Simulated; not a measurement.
Rock-salt RbF was calculated with LDA (plane waves, PAW).

Numerical settings: plane-wave cutoff 520 eV, 10×10×10 k mesh, Fermi–Dirac smearing 0.01 eV, scalar-relativistic PAW data made under PBE.

Energies at three volumes about the minimum:

```json
[
 {"V (Å³/atom)": "19.980", "E − E_lowest (meV/atom)": "1.01"},
 {"V (Å³/atom)": "20.388", "E − E_lowest (meV/atom)": "0.00"},
 {"V (Å³/atom)": "20.796", "E − E_lowest (meV/atom)": "0.94"}
]
```

**Question.** Fit a parabola by hand: where is the minimum, what lattice constant follows, and what is the bulk modulus?

**Answer.** Slopes: (0.00 − 1.01)/(20.388 − 19.980) = -2.475 and (0.94 − 0.00)/(20.796 − 20.388) = 2.304 meV/Å³. Curvature E″ = 2 × (2.304 − (-2.475))/(20.796 − 19.980) = 11.713 meV/Å⁶. From the middle of the first interval, the slope vanishes at V0 = 20.1840 − (-2.475)/11.713 = 20.395 Å³/atom. B = V0 E″ = 20.395 × 11.713 meV/Å³ × 0.1602 GPa per meV/Å³ = 38.3 GPa. With 8 atoms in the cube, a = (8 × 20.395)^(1/3) = 5.464 Å. The full Birch–Murnaghan fit to all volumes gives V0 = 20.387 Å³/atom and B0 = 38.3 GPa.

Measured, for comparison: bulk modulus 30.1 GPa (4 K, no zero-point or thermal correction; as tabulated in Doll and Stoll (1998), arXiv:cond-mat/9801031). Computed less measured: bulk modulus +27 %.

The program is a code for electronic structure.
